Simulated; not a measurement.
Results of r²SCAN+rVV10 (PAW) for zinc-blende HgTe.

Run with plane-wave cutoff 560 eV, 10×10×10 k mesh, Fermi–Dirac smearing 0.01 eV, scalar-relativistic PAW data made under PBE.

Equation-of-state points:

```csv
V (Å³/atom),E − E_lowest (meV/atom)
32.658,19.12
33.352,8.13
34.047,1.94
34.742,0.00
35.437,1.82
36.132,6.96
36.827,15.06
```

Q: Fit the third-order Birch–Murnaghan equation and give B0 and B′.

A: V0 = 34.740 Å³/atom, B0 = 43.3 GPa, B′ = 5.1 (fit to the energies at full precision).

Measured, for comparison: bulk modulus 42.3 GPa (temperature not stated, no zero-point or thermal correction; as tabulated in Toher et al. (2017), arXiv:1611.05714); equilibrium volume per atom 33.70 Å³/atom (room temperature, no zero-point or thermal correction; as tabulated in Cava et al. (2013), arXiv:1302.1059). Computed (rounded) less measured: bulk modulus +2 %, equilibrium volume per atom +3.1 %. A static lattice is as a rule a little smaller and stiffer than an uncorrected measurement, which narrows the difference in the bulk modulus and widens that in the volume.

Spin–orbit coupling is not included; it can shift volumes and moduli.

Computed values are for the static lattice.

The program is a first-principles code.
